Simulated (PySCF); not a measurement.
PySCF input (TPSSh/def2-TZVPD):

```python
from pyscf import gto, scf, dft

mol = gto.M(
    atom='''
    C    -0.00517534   -0.10696577    0.84074838
    C    -0.01360476   -0.69854769   -0.52112947
    C     0.01459619    0.56938060   -0.61931483
    H     0.91046776   -0.08734705    1.42564298
    H    -0.92297864   -0.04704489    1.41948447
    H     0.03761437    1.55118910   -1.04695191
    ''',
    basis='def2-tzvpd',
    charge=0,
    spin=1,
    verbose=4,
)

mf = dft.UKS(mol, xc='tpssh').density_fit(auxbasis='def2-universal-jkfit')
mf.grids.level = 3
mf.conv_tol = 1e-9
mf.max_cycle = 100
mf.max_memory = 1500
mf.kernel()
if not mf.converged:
    mf = mf.newton()
    mf.kernel(mf.make_rdm1())
for _ in range(2):
    mo, _, stable, _ = mf.stability(return_status=True)
    if stable:
        break
    mf.kernel(mf.make_rdm1(mo, mf.mo_occ))
mf.analyze()
```

Output:

```
PySCF version 2.14.0

[INPUT] verbose = 4
[INPUT] num. atoms = 6
[INPUT] num. electrons = 21
[INPUT] charge = 0
[INPUT] spin (= nelec alpha-beta = 2S) = 1
[INPUT] symmetry False subgroup None
[INPUT] Mole.unit = angstrom
[INPUT] Symbol           X                Y                Z      unit          X                Y                Z       unit  Magmom
[INPUT]  1 C     -0.005175340000  -0.106965770000   0.840748380000 AA   -0.009779975202  -0.202136010003   1.588784177872 Bohr   0.0
[INPUT]  2 C     -0.013604760000  -0.698547690000  -0.521129470000 AA   -0.025709270390  -1.320063819048  -0.984791973740 Bohr   0.0
[INPUT]  3 C      0.014596190000   0.569380600000  -0.619314830000 AA    0.027582801562   1.075973394641  -1.170335413582 Bohr   0.0
[INPUT]  4 H      0.910467760000  -0.087347050000   1.425642980000 AA    1.720534711646  -0.165062002289   2.694074783609 Bohr   0.0
[INPUT]  5 H     -0.922978640000  -0.047044890000   1.419484470000 AA   -1.744176848424  -0.088901957660   2.682436886373 Bohr   0.0
[INPUT]  6 H      0.037614370000   1.551189100000  -1.046951910000 AA    0.071080857648   2.931322566411  -1.978452375490 Bohr   0.0

nuclear repulsion = 57.2840302433814
number of shells = 54
number of NR pGTOs = 189
number of NR cGTOs = 138
basis = def2-tzvpd
ecp = {}

******** <class 'pyscf.df.df_jk.DFUKS'> ********
method = DFUKS
initial guess = minao
damping factor = 0
level_shift factor = 0
DIIS = <class 'pyscf.scf.diis.CDIIS'>
diis_start_cycle = 1
diis_space = 8
diis_damp = 0
SCF conv_tol = 1e-09
SCF conv_tol_grad = None
SCF max_cycles = 100
direct_scf = False
number electrons alpha = 11  beta = 10
XC library pyscf.dft.libxc version 7.1.2
    S. Lehtola, C. Steigemann, M. J. T. Oliveira, and M. A. L. Marques,  SoftwareX 7, 1–5 (2018)
XC functionals = tpssh
    V. N. Staroverov, G. E. Scuseria, J. Tao, and J. P. Perdew,  J. Chem. Phys. 119, 12129 (2003)
radial grids:
    Treutler-Ahlrichs [JCP 102, 346 (1995); DOI:10.1063/1.469408] (M4) radial grids

becke partition: Becke, JCP 88, 2547 (1988); DOI:10.1063/1.454033
pruning grids: <function nwchem_prune>
grids dens level: 3
symmetrized grids: False
atomic radii adjust function: <function treutler_atomic_radii_adjust>
small_rho_cutoff = 0
Set gradient conv threshold to 3.16228e-05
tot grids = 71784
******** <class 'pyscf.df.df.DF'> ********
auxbasis = def2-universal-jkfit
init E= -116.30871521818
  alpha nocc = 11  HOMO = -0.231025877987957  LUMO = -0.0595843097055671
  beta  nocc = 10  HOMO = -0.300472800822568  LUMO = -0.231025877987953

WARN: HOMO -0.231025877987957 >= LUMO -0.231025877987953
[...]
  beta  nocc = 10  HOMO = -0.256134545282293  LUMO = -0.12590753038528
  HOMO = -0.232615741545  LUMO = -0.125907530385  gap/eV = 2.90368
Extra cycle  E= -115.994071720329  delta_E= 9e-10  |g|= 4.65e-05  |ddm|= 5.98e-05
converged SCF energy = -115.994071720329  <S^2> = 0.75935342  2S+1 = 2.0093316
uhf_internal: lowest eigs of H = [0.15041167 0.21077793 0.30144358]
<class 'pyscf.df.df_jk.DFUKS'> wavefunction is stable in the internal stability analysis
**** SCF Summaries ****
Total Energy =                        -115.994071720329316
Nuclear Repulsion Energy =              57.284030243381352
One-electron Energy =                 -267.816151520872154
Two-electron Energy =                   94.538049557161486
Two-electron Coulomb Energy =          111.862624931651737
DFT Exchange-Correlation Energy =      -17.324575374490244
HOMO-LUMO gap [eV] =                     2.903678325361053
**** MO energy ****
                             alpha | beta                alpha | beta
MO #1   energy= -10.1605999730484  | -10.1548422963595  occ= 1 | 1
MO #2   energy= -10.1469319426559  | -10.1421059870816  occ= 1 | 1
MO #3   energy= -10.1429724428541  | -10.1347065791408  occ= 1 | 1
MO #4   energy= -0.859588709155773 | -0.848538485564955 occ= 1 | 1
MO #5   energy= -0.610742068449039 | -0.599916279420398 occ= 1 | 1
MO #6   energy= -0.546441841886715 | -0.537586698083828 occ= 1 | 1
MO #7   energy= -0.442126154209568 | -0.438601606840098 occ= 1 | 1
MO #8   energy= -0.402506376367548 | -0.366359026733402 occ= 1 | 1
MO #9   energy= -0.35953139113187  | -0.334266057262617 occ= 1 | 1
MO #10  energy= -0.261164868932383 | -0.256134545282293 occ= 1 | 1
MO #11  energy= -0.232615741544642 | -0.12590753038528  occ= 1 | 0
MO #12  energy= -0.0144700880474353 | -0.000580193521480748 occ= 0 | 0
MO #13  energy= 0.015278902269991  | 0.0190744376796734 occ= 0 | 0
MO #14  energy= 0.0245083865437215 | 0.0277485118501609 occ= 0 | 0
MO #15  energy= 0.0494792985441102 | 0.0580791264477512 occ= 0 | 0
MO #16  energy= 0.0814706080638612 | 0.083604461388741  occ= 0 | 0
MO #17  energy= 0.084530509556802  | 0.0918149172929796 occ= 0 | 0
MO #18  energy= 0.0984664167223397 | 0.10752600611643   occ= 0 | 0
MO #19  energy= 0.12870089048125   | 0.136447919535885  occ= 0 | 0
MO #20  energy= 0.135393998611664  | 0.145764845355976  occ= 0 | 0
MO #21  energy= 0.151912437145024  | 0.154431247288455  occ= 0 | 0
MO #22  energy= 0.152392328642034  | 0.161896394678305  occ= 0 | 0
MO #23  energy= 0.178189129862957  | 0.182425900284848  occ= 0 | 0
MO #24  energy= 0.189391106594647  | 0.198065993573368  occ= 0 | 0
MO #25  energy= 0.203737054038924  | 0.205734800469579  occ= 0 | 0
MO #26  energy= 0.21167128967521   | 0.216372165126486  occ= 0 | 0
MO #27  energy= 0.218549102059316  | 0.222729887490374  occ= 0 | 0
MO #28  energy= 0.231828485206781  | 0.237864857788876  occ= 0 | 0
MO #29  energy= 0.245628290713283  | 0.251870941180116  occ= 0 | 0
MO #30  energy= 0.250917609517039  | 0.259283800374451  occ= 0 | 0
MO #31  energy= 0.260762355580584  | 0.265834110742169  occ= 0 | 0
MO #32  energy= 0.26229712203618   | 0.267544114466889  occ= 0 | 0
MO #33  energy= 0.295146039080485  | 0.299795982595949  occ= 0 | 0
MO #34  energy= 0.306765528806924  | 0.31187893165453   occ= 0 | 0
MO #35  energy= 0.311789934386987  | 0.320090259630063  occ= 0 | 0
MO #36  energy= 0.334090823143675  | 0.344467907477859  occ= 0 | 0
MO #37  energy= 0.354968707869882  | 0.361398863881046  occ= 0 | 0
MO #38  energy= 0.363297801194095  | 0.367032762416963  occ= 0 | 0
MO #39  energy= 0.363632382945419  | 0.376896956281158  occ= 0 | 0
MO #40  energy= 0.378625638553438  | 0.383020054523201  occ= 0 | 0
MO #41  energy= 0.39474288322293   | 0.396613258338355  occ= 0 | 0
MO #42  energy= 0.401634325615143  | 0.404690153560243  occ= 0 | 0
MO #43  energy= 0.403233314846735  | 0.405073698028491  occ= 0 | 0
MO #44  energy= 0.447059847108915  | 0.452463444166324  occ= 0 | 0
MO #45  energy= 0.448917704224729  | 0.454901547970657  occ= 0 | 0
MO #46  energy= 0.469894525261577  | 0.490297157284164  occ= 0 | 0
MO #47  energy= 0.48604426913253   | 0.490570562506404  occ= 0 | 0
MO #48  energy= 0.48647971999445   | 0.491991184508043  occ= 0 | 0
MO #49  energy= 0.521981734177264  | 0.525487741466448  occ= 0 | 0
MO #50  energy= 0.531339925576325  | 0.53602009426101   occ= 0 | 0
MO #51  energy= 0.555212437267876  | 0.566746217108186  occ= 0 | 0
MO #52  energy= 0.584774307960687  | 0.591251490692837  occ= 0 | 0
MO #53  energy= 0.595614547752935  | 0.603947842074227  occ= 0 | 0
MO #54  energy= 0.607089268247447  | 0.615777092943921  occ= 0 | 0
MO #55  energy= 0.622233183463256  | 0.62888953260232   occ= 0 | 0
MO #56  energy= 0.678473210165008  | 0.685013222704058  occ= 0 | 0
MO #57  energy= 0.680548502120419  | 0.686260222114784  occ= 0 | 0
MO #58  energy= 0.706190411715003  | 0.712973556882116  occ= 0 | 0
MO #59  energy= 0.726523738064438  | 0.73267395102996   occ= 0 | 0
MO #60  energy= 0.788016533964324  | 0.802285519644172  occ= 0 | 0
MO #61  energy= 0.853263345894979  | 0.860821689835674  occ= 0 | 0
MO #62  energy= 0.869258090769206  | 0.883229145636065  occ= 0 | 0
MO #63  energy= 0.897464927326592  | 0.907706205475055  occ= 0 | 0
MO #64  energy= 0.985397388900275  | 0.993400911421102  occ= 0 | 0
MO #65  energy= 1.03556021176691   | 1.04755763811054   occ= 0 | 0
MO #66  energy= 1.07371015555147   | 1.08129195375335   occ= 0 | 0
MO #67  energy= 1.08695914461856   | 1.10336392102144   occ= 0 | 0
MO #68  energy= 1.11420287945392   | 1.12979609949708   occ= 0 | 0
MO #69  energy= 1.12019184963773   | 1.13797488100281   occ= 0 | 0
MO #70  energy= 1.17288495741552   | 1.18929751476579   occ= 0 | 0
MO #71  energy= 1.18005444943273   | 1.2022239799014    occ= 0 | 0
MO #72  energy= 1.22311252492917   | 1.23537848263681   occ= 0 | 0
MO #73  energy= 1.23459498770366   | 1.25249560818682   occ= 0 | 0
MO #74  energy= 1.33742227359516   | 1.3592114826491    occ= 0 | 0
MO #75  energy= 1.43328438750884   | 1.45909251317751   occ= 0 | 0
MO #76  energy= 1.58642736576006   | 1.59374979542962   occ= 0 | 0
MO #77  energy= 1.65521175920962   | 1.68569626583198   occ= 0 | 0
MO #78  energy= 1.71996815667525   | 1.7315383002205    occ= 0 | 0
MO #79  energy= 1.76104198209722   | 1.77423692034521   occ= 0 | 0
MO #80  energy= 1.76542785598722   | 1.77486010248309   occ= 0 | 0
MO #81  energy= 1.79318347489337   | 1.80297987057792   occ= 0 | 0
MO #82  energy= 1.8125922189524    | 1.82549402933206   occ= 0 | 0
MO #83  energy= 1.87396708211978   | 1.88642110674247   occ= 0 | 0
MO #84  energy= 1.89297525906959   | 1.90526961191397   occ= 0 | 0
MO #85  energy= 1.98098961308897   | 1.9878956547097    occ= 0 | 0
MO #86  energy= 2.01693153954013   | 2.02883901735899   occ= 0 | 0
MO #87  energy= 2.05475177567367   | 2.06554058450243   occ= 0 | 0
MO #88  energy= 2.0864888284994    | 2.10700942054151   occ= 0 | 0
MO #89  energy= 2.11769933058445   | 2.13106446711859   occ= 0 | 0
MO #90  energy= 2.1871376789344    | 2.19642725778471   occ= 0 | 0
MO #91  energy= 2.20159985601267   | 2.21086997044736   occ= 0 | 0
MO #92  energy= 2.34303971152366   | 2.35886454632799   occ= 0 | 0
MO #93  energy= 2.37718880820254   | 2.39193073308572   occ= 0 | 0
MO #94  energy= 2.47879803944317   | 2.4885810992027    occ= 0 | 0
MO #95  energy= 2.5158052059197    | 2.53155766473199   occ= 0 | 0
MO #96  energy= 2.55805954887344   | 2.56977302112131   occ= 0 | 0
MO #97  energy= 2.57991791211185   | 2.59124630716741   occ= 0 | 0
MO #98  energy= 2.64379683215914   | 2.65529688705768   occ= 0 | 0
MO #99  energy= 2.65121753486126   | 2.66418921144943   occ= 0 | 0
MO #100 energy= 2.6997269561885    | 2.71363669187185   occ= 0 | 0
MO #101 energy= 2.71476087521099   | 2.74310971841959   occ= 0 | 0
MO #102 energy= 2.77474856542695   | 2.7873748350819    occ= 0 | 0
MO #103 energy= 2.84336736017389   | 2.8550179330928    occ= 0 | 0
MO #104 energy= 2.91770269499883   | 2.93404920675305   occ= 0 | 0
```
